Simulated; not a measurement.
**Ni, first-principles data**

Ni:
```
CELL_PARAMETERS angstrom
      0.00000     1.75944     1.75944
      1.75944     0.00000     1.75944
      1.75944     1.75944     0.00000
ATOMIC_POSITIONS crystal
  Ni 0.00000 0.00000 0.00000
```
The run is spin-polarised; directions of the spins, atom by atom: ↑.

Space group Fm-3m (No. 225), fcc (Cu type); conventional cell a = 3.519 Å, b = 3.519 Å, c = 3.519 Å, α = 90.00°, β = 90.00°, γ = 90.00°.

Method: PBE in a plane-wave PAW code. Structure relaxed to zero pressure with the same functional. Other levels are named where they apply.

### Cell and energy

Volume per atom: 10.89 Å³
Density: 8.95 g/cm³

### Electronic structure

* **Electronic character**: metallic (no gap)
* **Density of states at the Fermi level**: 1.7 states/eV per atom (mean over ±0.08 eV)

### Magnetism

Magnetic order: ferromagnetic
Net moment: 0.64 μB per atom

Measured values beside these (the calculation is for a static lattice, so differences also hold thermal and zero-point effects unless the basis says static lattice):

```tsv
quantity	measured	PBE	basis and source
a (Å)	3.508	3.519	static lattice; 0 K; static lattice: zero-point anharmonic expansion removed; as given in Daniel Mejia-Rodriguez, S. B. Trickey, Physical review. B. (2018), arXiv:1807.09216
```

The PBE relaxation kept the symmetry of its start. Magnetic state: ferromagnetic, chosen from 3 collinear starts compared on coarse meshes (ties went to the first, and starts can fall back to one state), not a proven ground state. Textbook magnetic order: ferromagnetic.

Potentials: the earlier of the program's two PAW sets.
